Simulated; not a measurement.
### Question
Ir (fcc (Cu type), Fm-3m) is relaxed with plane-wave PAW PBE+D3(BJ). What lattice parameters of the conventional cell result?

### Answer
a = 3.841 Å.

Measured, for comparison: a (Å) 3.831 [static lattice; 0 K; as given in Daniel Mejia-Rodriguez, S. B. Trickey, Physical review. B. (2018), arXiv:1807.09216] against 3.841. The calculation is for a static lattice.

The PBE+D3(BJ) relaxation kept the symmetry of its start. No spin polarisation was allowed. The pairwise dispersion correction was not fitted to metals. Scalar-relativistic: spin–orbit coupling is off unless named, which matters more the heavier the elements.

Potentials: the later of the program's two PAW sets.
